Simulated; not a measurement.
A calculation on fcc Ir returned lattice constant a 3.871 Å, bulk modulus 347 GPa.

For reference: lattice constant a 3.831 Å (measured, static lattice: zero-point anharmonic expansion removed; as tabulated in Mejia-Rodriguez and Trickey (2018), arXiv:1807.09216); bulk modulus 365 GPa (measured, corrected for temperature and zero-point phonon effects; as tabulated in Levämäki et al. (2014), arXiv:1402.3671).

Q: Which level of theory produced these numbers?
A) r²SCAN+SOC
B) PBEsol+SOC
C) PBE0
D) PBE

A: D, PBE

The others give: PBEsol+SOC 3.832 Å, 380 GPa; r²SCAN+SOC 3.846 Å, 371 GPa; PBE0 3.826 Å, 397 GPa.

Unless a cell is named, each level is at its own relaxed cell (PBE 14.50, PBE0 14.00, PBEsol+SOC 14.07, r²SCAN+SOC 14.22 Å³/atom).

The program's density-functional and Hartree–Fock values are scalar-relativistic unless marked +SOC, with PAW data made under PBE.
